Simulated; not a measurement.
**CH₂ClFO: one molecule under many settings**

Aim: run CH₂ClFO under a spread of inputs, and see what each costs and gives.

Method: the settings change from run to run; program: unnamed code, Gaussian basis.

**1. The molecule**

The geometry comes from an earlier relaxation with PBE0-D4 in a triple-zeta def2 set; it is a stationary point.

SMILES `OC(F)Cl`, 6 atoms, charge 0, spin multiplicity 1.

Atoms are counted from 1 here; the program's logs count them from 0.

Bond lengths: O1–C2 1.346 Å, O1–H5 0.965 Å, C2–F3 1.357 Å, C2–Cl4 1.794 Å, C2–H6 1.088 Å. Angles: C2–O1–H5 109.3°, O1–C2–F3 111.5°, O1–C2–Cl4 112.4°, O1–C2–H6 109.1°, F3–C2–Cl4 106.8°, F3–C2–H6 109.3°, Cl4–C2–H6 107.6°.

Coordinates:

| atom | x (Å) | y (Å) | z (Å) |
| --- | --- | --- | --- |
| O1 | 0.5040 | 0.9771 | -0.2183 |
| C2 | 0.0866 | -0.2127 | 0.2538 |
| F3 | 0.5931 | -1.2411 | -0.4719 |
| Cl4 | -1.6994 | -0.3787 | 0.2095 |
| H5 | 0.1564 | 1.1070 | -1.1094 |
| H6 | 0.4014 | -0.3155 | 1.2903 |

**2. r2SCAN50/ANO-RCC-VTZP**

Set apart from the defaults: D3(BJ) with three-body dispersion, high accuracy.

Contents of in.yaml:

```yaml
crystal:
  periodic: [false, false, false]
  atoms:
    - {symbol: O, position_ang: [0.504013, 0.977058, -0.218336]}
    - {symbol: C, position_ang: [0.086605, -0.212692, 0.253836]}
    - {symbol: F, position_ang: [0.593105, -1.241066, -0.471904]}
    - {symbol: Cl, position_ang: [-1.699426, -0.378660, 0.209471]}
    - {symbol: H, position_ang: [0.156415, 1.106978, -1.109436]}
    - {symbol: H, position_ang: [0.401389, -0.315517, 1.290269]}
basis:
  gaussian: {orbitals: ANO-RCC-VTZP}
hamiltonian: {xc: {name: r2SCAN50}, dispersion: d3bjatm}
accuracy: high
output: {forces: true}
```

The run is started by

```
$ dft run in.yaml --threads 2 --pin off --events-out ev --progress --plain --max-ram 4352MiB
```

What it wrote (excerpt; [...] marks lines left out):

```text
Functional definition: r2SCAN50
  name "r2SCAN50"
  cite "Bursch, Neugebauer, Ehlert & Grimme, J. Chem. Phys. 156, 134105 (2022) doi:10.1063/5.0086040"
  cite "Furness, Kaplan, Ning, Perdew & Sun, J. Phys. Chem. Lett. 11, 8208 (2020) doi:10.1021/acs.jpclett.0c02405"
  cite "Furness, Kaplan, Ning, Perdew & Sun, J. Phys. Chem. Lett. 11, 9248 (2020) doi:10.1021/acs.jpclett.0c03077"
  parent r2scan
[...]
2897 factors; integrals over basis functions are off by at most 3.8e-9 eV
[...]
mean field -18397.00904102 eV, -676.0776123169 hartree, gradient 4.0e-8 eV, S^2 0.000000; 0 other end points of the search recorded, 0 dependent functions left out
[...]
reference -18397.00904204 eV, -676.0776123544 hartree; 21, 21 occupied and 131, 131 virtual orbitals, 2897 factors
Total energy: -18397.03812282 eV, -676.0786810534 hartree
Relativity: scalar
Atom 0 at     0.504013     0.977058    -0.218336 Å, force    -0.513587    -0.584435    -0.505783 eV/Å
Atom 1 at     0.086605    -0.212692     0.253836 Å, force     0.232573    -0.101701    -0.142857 eV/Å
Atom 2 at     0.593105    -1.241066    -0.471904 Å, force    -0.345632     0.716694     0.431516 eV/Å
Atom 3 at    -1.699426    -0.378660     0.209471 Å, force     0.483158     0.049069    -0.033155 eV/Å
Atom 4 at     0.156415     1.106978    -1.109436 Å, force     0.265652    -0.085689     0.662563 eV/Å
Atom 5 at     0.401389    -0.315517     1.290269 Å, force    -0.122164     0.006063    -0.412284 eV/Å
Dipole moment:     0.052429     0.164174    -0.028669 e Å
```

Run time: 2.2 min. Hardware: 2 threads of Arm Neoverse V2, shared host; peak memory 0.8 GiB.

Largest force 0.928 eV/Å, dipole 0.84 D.

**3. PBEsol/6-31++G****

This run has D4 dispersion.

Changes to in.yaml since step 2:

```diff
@@ -10,5 +10,4 @@
 basis:
-  gaussian: {orbitals: ANO-RCC-VTZP}
-hamiltonian: {xc: {name: r2SCAN50}, dispersion: d3bjatm}
-accuracy: high
+  gaussian: {orbitals: "6-31++G**"}
+hamiltonian: {xc: {name: PBEsol}, dispersion: d4}
 output: {forces: true}
```

Same command.

What it wrote (excerpt; [...] marks lines left out):

```text
Functional definition: PBEsol
  name "PBEsol"
  cite "Perdew et al., Phys. Rev. Lett. 100, 136406 (2008) doi:10.1103/PhysRevLett.100.136406"
  cite "Perdew, Burke & Ernzerhof, Phys. Rev. Lett. 77, 3865 (1996) doi:10.1103/PhysRevLett.77.3865"
  parent pbesol
[...]
868 factors; their error is unknown
[...]
mean field -18307.28741534 eV, -672.7804033888 hartree, gradient 7.8e-6 eV, S^2 0.000000; 0 other end points of the search recorded, 0 dependent functions left out
[...]
reference -18307.28747417 eV, -672.7804055505 hartree; 21, 21 occupied and 71, 71 virtual orbitals, 868 factors
Total energy: -18307.31511125 eV, -672.7814211945 hartree
Atom 0 at     0.504013     0.977058    -0.218336 Å, force     0.422172     0.337002     0.549272 eV/Å
Atom 1 at     0.086605    -0.212692     0.253836 Å, force    -0.139565     0.284723     0.156630 eV/Å
Atom 2 at     0.593105    -1.241066    -0.471904 Å, force     0.288056    -0.640091    -0.439682 eV/Å
Atom 3 at    -1.699426    -0.378660     0.209471 Å, force    -0.486129    -0.071334    -0.010539 eV/Å
Atom 4 at     0.156415     1.106978    -1.109436 Å, force    -0.248742     0.124557    -0.724813 eV/Å
Atom 5 at     0.401389    -0.315517     1.290269 Å, force     0.164209    -0.034856     0.469133 eV/Å
Dipole moment:     0.059990     0.159553    -0.050096 e Å
```

Run time: 1.1 s. Hardware: 2 threads of Arm Neoverse V2, shared host.

Largest force 0.828 eV/Å, dipole 0.85 D.

**4. r2SCAN0/x2c-TZVPPall**

Changes to in.yaml since step 3:

```diff
@@ -10,4 +10,4 @@
 basis:
-  gaussian: {orbitals: "6-31++G**"}
-hamiltonian: {xc: {name: PBEsol}, dispersion: d4}
+  gaussian: {orbitals: x2c-TZVPPall}
+hamiltonian: {xc: {name: r2SCAN0}}
 output: {forces: true}
```

Launched as before.

What it wrote (excerpt; [...] marks lines left out):

```text
Functional definition: r2SCAN0
  name "r2SCAN0"
  cite "Bursch, Neugebauer, Ehlert & Grimme, J. Chem. Phys. 156, 134105 (2022) doi:10.1063/5.0086040"
  cite "Furness, Kaplan, Ning, Perdew & Sun, J. Phys. Chem. Lett. 11, 8208 (2020) doi:10.1021/acs.jpclett.0c02405"
  cite "Furness, Kaplan, Ning, Perdew & Sun, J. Phys. Chem. Lett. 11, 9248 (2020) doi:10.1021/acs.jpclett.0c03077"
  parent r2scan
[...]
909 factors; their error is unknown
[...]
mean field -18397.46865693 eV, -676.0945028902 hartree, gradient 1.6e-5 eV, S^2 0.000000; 0 other end points of the search recorded, 0 dependent functions left out
[...]
reference -18397.46866260 eV, -676.0945030985 hartree; 21, 21 occupied and 142, 142 virtual orbitals, 909 factors
Total energy: -18397.46866260 eV, -676.0945030985 hartree
Relativity: scalar
Atom 0 at     0.504013     0.977058    -0.218336 Å, force    -0.196500    -0.167669    -0.283353 eV/Å
Atom 1 at     0.086605    -0.212692     0.253836 Å, force     0.141583    -0.015988     0.079388 eV/Å
Atom 2 at     0.593105    -1.241066    -0.471904 Å, force    -0.104169     0.221659     0.114745 eV/Å
Atom 3 at    -1.699426    -0.378660     0.209471 Å, force     0.097143     0.008896    -0.022045 eV/Å
Atom 4 at     0.156415     1.106978    -1.109436 Å, force     0.122355    -0.054145     0.324874 eV/Å
Atom 5 at     0.401389    -0.315517     1.290269 Å, force    -0.060411     0.007246    -0.213609 eV/Å
Dipole moment:     0.059161     0.163405    -0.042901 e Å
```

Run time: 3.5 s. Hardware: 2 threads of Arm Neoverse V2, shared host.

Largest force 0.383 eV/Å, dipole 0.86 D.

**5. wB97X-V/cc-pVTZ**

Changes to in.yaml since step 4:

```diff
@@ -10,4 +10,4 @@
 basis:
-  gaussian: {orbitals: x2c-TZVPPall}
-hamiltonian: {xc: {name: r2SCAN0}}
+  gaussian: {orbitals: cc-pVTZ}
+hamiltonian: {xc: {name: wB97X-V}}
 output: {forces: true}
```

Launched as before.

What it wrote (excerpt; [...] marks lines left out):

```text
Functional definition: wB97X-V
  name "wB97X-V"
  cite "Mardirossian & Head-Gordon, Phys. Chem. Chem. Phys. 16, 9904 (2014) doi:10.1039/C3CP54374A"
  cite "Becke, J. Chem. Phys. 107, 8554 (1997) doi:10.1063/1.475007"
  cite "Vydrov & Van Voorhis, J. Chem. Phys. 133, 244103 (2010) doi:10.1063/1.3521275"
[...]
      + integral(e_c_pw_opposite_spin*poly(b97_u_opposite, cos0, cos1)) + vv10(b, c)
885 factors; their error is unknown
174 factors; integrals over basis functions are off by at most 3.8e-5 eV
[...]
mean field -18355.19790648 eV, -674.5410814630 hartree, gradient 4.6e-5 eV, S^2 0.000000; 0 other end points of the search recorded, 0 dependent functions left out
[...]
reference -18355.19790520 eV, -674.5410814160 hartree; 21, 21 occupied and 131, 131 virtual orbitals, 885 factors
Total energy: -18355.19790520 eV, -674.5410814160 hartree
Atom 0 at     0.504013     0.977058    -0.218336 Å, force     0.091856     0.315411    -0.146227 eV/Å
Atom 1 at     0.086605    -0.212692     0.253836 Å, force    -0.081756    -0.159054     0.295807 eV/Å
Atom 2 at     0.593105    -1.241066    -0.471904 Å, force     0.066686    -0.157210    -0.124890 eV/Å
Atom 3 at    -1.699426    -0.378660     0.209471 Å, force    -0.072741     0.002065    -0.023364 eV/Å
Atom 4 at     0.156415     1.106978    -1.109436 Å, force    -0.003327    -0.002060     0.007231 eV/Å
Atom 5 at     0.401389    -0.315517     1.290269 Å, force    -0.000719     0.000848    -0.008558 eV/Å
Dipole moment:     0.072862     0.159528    -0.045446 e Å
```

It took 5.5 s on 2 threads of Arm Neoverse V2, shared host.

Largest force 0.360 eV/Å, dipole 0.87 D.

**6. CAM-B3LYP/x2c-TZVPPall**

Set apart from the defaults: multiplicity 3.

Changes to in.yaml since step 5:

```diff
@@ -10,4 +10,4 @@
 basis:
-  gaussian: {orbitals: cc-pVTZ}
-hamiltonian: {xc: {name: wB97X-V}}
-output: {forces: true}
+  gaussian: {orbitals: x2c-TZVPPall}
+magnetization: {spin_polarized: true, initial_magnetization: 2}
+hamiltonian: {xc: {name: CAM-B3LYP}}
```

Launched as before.

What it wrote (excerpt; [...] marks lines left out):

```text
Functional definition: CAM-B3LYP
  name "CAM-B3LYP"
  cite "Yanai, Tew & Handy, Chem. Phys. Lett. 393, 51 (2004) doi:10.1016/j.cplett.2004.06.011"
  cite "Iikura, Tsuneda, Yanai & Hirao, J. Chem. Phys. 115, 3540 (2001) doi:10.1063/1.1383587"
  cite "Becke, Phys. Rev. A 38, 3098 (1988) doi:10.1103/PhysRevA.38.3098"
  cite "Lee, Yang & Parr, Phys. Rev. B 37, 785 (1988) doi:10.1103/PhysRevB.37.785"
  cite "Vosko, Wilk & Nusair, Can. J. Phys. 58, 1200 (1980) doi:10.1139/p80-159"
[...]
  # Exact exchange under (alpha + beta erf(omega r))/r, Becke's under what is left of 1/r.
[...]
902 factors; their error is unknown
182 factors; integrals over basis functions are off by at most 1.4e-5 eV
[...]
mean field -18393.69268067 eV, -675.9557383221 hartree, gradient 7.1e-6 eV, S^2 2.006323; 4 other end points of the search recorded, 0 dependent functions left out
reference -18393.69278254 eV, -675.9557420657 hartree; 22, 20 occupied and 141, 143 virtual orbitals, 902 factors
Total energy: -18393.69278254 eV, -675.9557420657 hartree
Relativity: scalar
```

It took 13 s on 2 threads of Arm Neoverse V2, shared host; peak memory 0.58 GiB.

⟨S²⟩ 2.006.

**7. r2SCAN0/def2-SVP**

Options: a point charge of 2.00 e beside it, the search for lower states set to full.

Changes to in.yaml since step 6:

```diff
@@ -10,4 +10,5 @@
 basis:
-  gaussian: {orbitals: x2c-TZVPPall}
-magnetization: {spin_polarized: true, initial_magnetization: 2}
-hamiltonian: {xc: {name: CAM-B3LYP}}
+  gaussian: {orbitals: def2-SVP, point_charges: [{charge: 2.00, position_ang: [5.162, -0.597, -0.839]}]}
+hamiltonian: {xc: {name: r2SCAN0}}
+scf: {lower_state_search: full}
+output: {forces: true}
```

Launched as before.

What it wrote (excerpt; [...] marks lines left out):

```text
Functional definition: r2SCAN0
  name "r2SCAN0"
  cite "Bursch, Neugebauer, Ehlert & Grimme, J. Chem. Phys. 156, 134105 (2022) doi:10.1063/5.0086040"
  cite "Furness, Kaplan, Ning, Perdew & Sun, J. Phys. Chem. Lett. 11, 8208 (2020) doi:10.1021/acs.jpclett.0c02405"
  cite "Furness, Kaplan, Ning, Perdew & Sun, J. Phys. Chem. Lett. 11, 9248 (2020) doi:10.1021/acs.jpclett.0c03077"
  parent r2scan
[...]
668 factors; integrals over basis functions are off by at most 1.3e-3 eV
[...]
mean field -18343.39972610 eV, -674.1075063312 hartree, gradient 1.7e-5 eV, S^2 0.000000; 0 other end points of the search recorded, 0 dependent functions left out
[...]
reference -18343.39973031 eV, -674.1075064860 hartree; 21, 21 occupied and 49, 49 virtual orbitals, 668 factors
Total energy: -18343.39973031 eV, -674.1075064860 hartree
Atom 0 at     0.504013     0.977058    -0.218336 Å, force     0.566177    -0.324191    -0.260077 eV/Å
Atom 1 at     0.086605    -0.212692     0.253836 Å, force    -1.354537     0.184304     0.089614 eV/Å
Atom 2 at     0.593105    -1.241066    -0.471904 Å, force     0.516457     0.000209    -0.145184 eV/Å
Atom 3 at    -1.699426    -0.378660     0.209471 Å, force     0.606845     0.067425    -0.012613 eV/Å
Atom 4 at     0.156415     1.106978    -1.109436 Å, force    -0.301661     0.111088     0.126107 eV/Å
Atom 5 at     0.401389    -0.315517     1.290269 Å, force     0.086931    -0.026454     0.191487 eV/Å
Dipole moment:    -0.175815     0.173124    -0.021052 e Å
```

It took 1.6 s on 2 threads of Arm Neoverse V2, shared host.

Largest force 1.370 eV/Å, dipole 1.19 D.

**8. PBE/def2-mTZVP**

Set apart from the defaults: charge -1, multiplicity 2, finite nuclei, D3(BJ) with three-body dispersion.

Changes to in.yaml since step 7:

```diff
@@ -10,5 +10,6 @@
 basis:
-  gaussian: {orbitals: def2-SVP, point_charges: [{charge: 2.00, position_ang: [5.162, -0.597, -0.839]}]}
-hamiltonian: {xc: {name: r2SCAN0}}
-scf: {lower_state_search: full}
+  gaussian: {orbitals: def2-mTZVP, nuclear_model: gaussian}
+total_charge: -1
+magnetization: {spin_polarized: true, initial_magnetization: 1}
+hamiltonian: {xc: {name: PBE}, dispersion: d3bjatm}
 output: {forces: true}
```

The command is unchanged.

What it wrote (excerpt; [...] marks lines left out):

```text
Functional definition: PBE
  name "PBE"
  cite "Perdew, Burke & Ernzerhof, Phys. Rev. Lett. 77, 3865 (1996) doi:10.1103/PhysRevLett.77.3865"
  parent pbe
[...]
796 factors; their error is unknown
[...]
mean field -18345.34511959 eV, -674.1789982235 hartree, gradient 2.4e-5 eV, S^2 0.750960; 4 other end points of the search recorded, 0 dependent functions left out
[...]
reference -18345.34514927 eV, -674.1789993140 hartree; 22, 21 occupied and 68, 69 virtual orbitals, 796 factors
Total energy: -18345.43691518 eV, -674.1823716493 hartree
Atom 0 at     0.504013     0.977058    -0.218336 Å, force     1.755372    -0.373588     3.090132 eV/Å
Atom 1 at     0.086605    -0.212692     0.253836 Å, force     2.794199     1.732666     1.076011 eV/Å
Atom 2 at     0.593105    -1.241066    -0.471904 Å, force     0.930260    -1.803300    -1.059229 eV/Å
Atom 3 at    -1.699426    -0.378660     0.209471 Å, force    -4.054981    -0.403285    -0.184090 eV/Å
Atom 4 at     0.156415     1.106978    -1.109436 Å, force    -1.577466     0.858790    -3.357694 eV/Å
Atom 5 at     0.401389    -0.315517     1.290269 Å, force     0.152615    -0.011284     0.434869 eV/Å
Dipole moment:    -0.026779    -0.562802     0.521745 e Å
```

Run time: 3.6 s. Hardware: 2 threads of Arm Neoverse V2, shared host.

Largest force 4.079 eV/Å, ⟨S²⟩ 0.751.

**9. B2GP-PLYP/def2-SVPD**

Set apart from the defaults: the search for lower states set to off.

Changes to in.yaml since step 8:

```diff
@@ -10,6 +10,5 @@
 basis:
-  gaussian: {orbitals: def2-mTZVP, nuclear_model: gaussian}
-total_charge: -1
-magnetization: {spin_polarized: true, initial_magnetization: 1}
-hamiltonian: {xc: {name: PBE}, dispersion: d3bjatm}
+  gaussian: {orbitals: def2-SVPD}
+hamiltonian: {xc: {name: B2GP-PLYP}}
+scf: {lower_state_search: off}
 output: {forces: true}
```

The command is unchanged.

What it wrote (excerpt; [...] marks lines left out):

```text
Functional definition: B2GP-PLYP
  name "B2GP-PLYP"
  cite "Karton, Tarnopolsky, Lamère, Schatz & Martin, J. Phys. Chem. A 112, 12868 (2008) doi:10.1021/jp801805p"
  cite "Becke, Phys. Rev. A 38, 3098 (1988) doi:10.1103/PhysRevA.38.3098"
  cite "Lee, Yang & Parr, Phys. Rev. B 37, 785 (1988) doi:10.1103/PhysRevB.37.785"
[...]
1047 factors; integrals over basis functions are off by at most 9.7e-4 eV
[...]
mean field -18329.44591383 eV, -673.5947131886 hartree, gradient 4.5e-6 eV, S^2 0.000000; 0 other end points of the search recorded, 0 dependent functions left out
8 core orbitals not correlated: weight in the atoms' cores, before any rotation towards them, 1.000 or more for the frozen orbitals, at most 0.000 for the correlated occupied ones
reference -18329.44602671 eV, -673.5947173367 hartree; 13, 13 occupied and 88, 88 virtual orbitals, 1047 factors
second order -21.26896980 eV of doubles, -0.00000000 eV of singles
[...]
Total energy: -18337.10285583 eV, -673.8761006171 hartree
Atom 0 at     0.504013     0.977058    -0.218336 Å, force     0.023022     0.085372    -0.100236 eV/Å
Atom 1 at     0.086605    -0.212692     0.253836 Å, force     0.036368     0.099856     0.188051 eV/Å
Atom 2 at     0.593105    -1.241066    -0.471904 Å, force     0.111309    -0.200072    -0.147243 eV/Å
Atom 3 at    -1.699426    -0.378660     0.209471 Å, force    -0.245205    -0.029872    -0.010355 eV/Å
Atom 4 at     0.156415     1.106978    -1.109436 Å, force     0.025801     0.077822    -0.042809 eV/Å
Atom 5 at     0.401389    -0.315517     1.290269 Å, force     0.048704    -0.033105     0.112592 eV/Å
Dipole moment:     0.045905     0.156808    -0.026322 e Å
Checks for a lower state left out: starts, cluster_reference, orbital_swaps, neighbouring_geometries, increment
```

Wall time 4.5 s (2 threads of Arm Neoverse V2, shared host).

Largest force 0.272 eV/Å, dipole 0.79 D.

**10. r2SCAN50/cc-pVTZ-DK**

This run has coordinates scaled by 0.92, a grid of angular degree 11.

Contents of in.yaml:

```yaml
crystal:
  periodic: [false, false, false]
  atoms:
    - {symbol: O, position_ang: [0.463692, 0.898893, -0.200869]}
    - {symbol: C, position_ang: [0.079676, -0.195677, 0.233529]}
    - {symbol: F, position_ang: [0.545656, -1.141780, -0.434151]}
    - {symbol: Cl, position_ang: [-1.563472, -0.348367, 0.192713]}
    - {symbol: H, position_ang: [0.143902, 1.018420, -1.020682]}
    - {symbol: H, position_ang: [0.369277, -0.290275, 1.187048]}
basis:
  gaussian: {orbitals: cc-pVTZ-DK, final_grid: {core_spheres: 5, valence_spheres: 4, degree: 11}}
hamiltonian: {xc: {name: r2SCAN50}}
output: {forces: true}
```

Same command.

What it wrote (excerpt; [...] marks lines left out):

```text
Functional definition: r2SCAN50
  name "r2SCAN50"
  cite "Bursch, Neugebauer, Ehlert & Grimme, J. Chem. Phys. 156, 134105 (2022) doi:10.1063/5.0086040"
  cite "Furness, Kaplan, Ning, Perdew & Sun, J. Phys. Chem. Lett. 11, 8208 (2020) doi:10.1021/acs.jpclett.0c02405"
  cite "Furness, Kaplan, Ning, Perdew & Sun, J. Phys. Chem. Lett. 11, 9248 (2020) doi:10.1021/acs.jpclett.0c03077"
  parent r2scan
[...]
1024 factors; their error is unknown
[...]
mean field -18395.29680950 eV, -676.0146889692 hartree, gradient 4.1e-5 eV, S^2 0.000000; 0 other end points of the search recorded, 0 dependent functions left out
[...]
reference -18395.29681389 eV, -676.0146891305 hartree; 21, 21 occupied and 131, 131 virtual orbitals, 1024 factors
Total energy: -18395.29681389 eV, -676.0146891305 hartree
Relativity: scalar
Atom 0 at     0.463692     0.898893    -0.200869 Å, force     3.700683     5.919625     1.342496 eV/Å
Atom 1 at     0.079676    -0.195677     0.233529 Å, force    -0.904490    -1.116404     2.255910 eV/Å
Atom 2 at     0.545656    -1.141780    -0.434151 Å, force     2.580133    -4.947893    -3.243357 eV/Å
Atom 3 at    -1.563472    -0.348367     0.192713 Å, force    -4.963303    -0.387591     0.110181 eV/Å
Atom 4 at     0.143902     1.018420    -1.020682 Å, force    -1.416018     0.910745    -4.065418 eV/Å
Atom 5 at     0.369277    -0.290275     1.187048 Å, force     1.002995    -0.378482     3.600187 eV/Å
Dipole moment:     0.070393     0.127097    -0.066944 e Å
```

Wall time 2 s (2 threads of Arm Neoverse V2, shared host).

Largest force 7.109 eV/Å, dipole 0.77 D.

**11. All runs side by side**

| level | charge | multiplicity | geometry | functions | energy (eV) | time |
| --- | --- | --- | --- | --- | --- | --- |
| r2SCAN50/ANO-RCC-VTZP | 0 | 1 | relaxed | 152 | -18397.038 | 2.2 min |
| PBEsol/6-31++G** | 0 | 1 | relaxed | 92 | -18307.315 | 1.1 s |
| r2SCAN0/x2c-TZVPPall | 0 | 1 | relaxed | 163 | -18397.469 | 3.5 s |
| wB97X-V/cc-pVTZ | 0 | 1 | relaxed | 152 | -18355.198 | 5.5 s |
| CAM-B3LYP/x2c-TZVPPall | 0 | 3 | relaxed | 163 | -18393.693 | 13 s |
| r2SCAN0/def2-SVP | 0 | 1 | relaxed, point charge | 70 | -18343.400 | 1.6 s |
| PBE/def2-mTZVP | -1 | 2 | relaxed | 90 | -18345.437 | 3.6 s |
| B2GP-PLYP/def2-SVPD | 0 | 1 | relaxed | 109 | -18337.103 | 4.5 s |
| r2SCAN50/cc-pVTZ-DK | 0 | 1 | scaled | 152 | -18395.297 | 2 s |

**12. Results**

| quantity | value |
| --- | --- |
| runs | 9 |
| quickest | PBEsol/6-31++G**, 1.1 s |
| slowest | r2SCAN50/ANO-RCC-VTZP, 2.2 min |
| spread of total energies, same state and geometry | 90.2 eV |
| dipole, same state and geometry | 0.79 to 0.87 D |

**Reading.** Run time spans a factor of 124, from PBEsol/6-31++G** to r2SCAN50/ANO-RCC-VTZP. The jobs differ in tasks and options as well as level. Total energies at one charge and spin differ by 90 eV between levels, so only differences within one level mean anything. Some of these runs are scalar-relativistic and others not, which shifts the totals of all-electron atoms past neon by eV; core potentials, where a basis has them, take the core out of the total altogether. At the PBE0-D4/def2-TZVP geometry and in the same state, runs without warnings or point charges leave forces up to 0.93 eV/Å (r2SCAN50/ANO-RCC-VTZP), against 7.1 eV/Å where the atoms were moved. At that geometry and state the dipole changes by 9 % between the lowest and highest value.
